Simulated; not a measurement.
Problem. ZnTe (zinc blende, space group No. 216) is relaxed with plane-wave PAW r²SCAN. What lattice parameters of the conventional cell result?

Solution. a = 6.115 Å.

Problem. Is it a metal or does it have a gap at this level?

Solution. A gap of 1.78 eV, direct.

Measured, for comparison: gap (eV) 2.43 [direct; static lattice; as given in Anna Miglio, Véronique Brousseau-Couture, Emile Godbout et al., npj Computational Materials (2020), arXiv:2011.12765] against 1.78 (no spin–orbit coupling); a (Å) 6.104 [room temperature; as given in Martin Albrecht, Beate Paulus, Hermann Stoll, Physical review. B, Condensed matter (1997), arXiv:cond-mat/9706128] against 6.115. The calculation is for a static lattice.

Space group F-43m (zinc blende). The cell was relaxed with r²SCAN under the symmetry of its start. Spin–orbit coupling is left out wherever it is not named.

Potentials: the earlier of the program's two PAW sets. The files were generated under PBE; for other functionals the program regenerates the frozen cores, and for LDA and PBEsol the local potential too.
